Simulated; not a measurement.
A calculation on rock-salt SrSe returned lattice constant a 6.196 Å, bulk modulus 45.4 GPa, cohesive energy 4.49 eV/atom, formation enthalpy -2.078 eV/atom.

For reference: lattice constant a 6.234 Å (measured, room temperature, no zero-point or thermal correction; as tabulated in Lucero et al. (2012), arXiv:1111.4515); formation enthalpy -1.999 eV/atom (measured, 298 K, copied from a table, unchecked, not corrected to a static lattice; as tabulated in the CRC Handbook).

Q: Which level of theory produced these numbers?
A) PBE0
B) HSE06
C) PBEsol
D) LDA

A: C, PBEsol

The others give: LDA 6.122 Å, 50.0 GPa, 4.83 eV/atom, -2.127 eV/atom; PBE0 6.269 Å, 44.0 GPa, 4.25 eV/atom, -2.290 eV/atom; HSE06 6.271 Å, 43.8 GPa, 4.24 eV/atom, -2.264 eV/atom.

Unless a cell is named, each level is at its own relaxed cell (HSE06 30.82, LDA 28.68, PBE0 30.80, PBEsol 29.73 Å³/atom).

The program's density-functional and Hartree–Fock values are scalar-relativistic unless marked +SOC, with PAW data made under PBE.
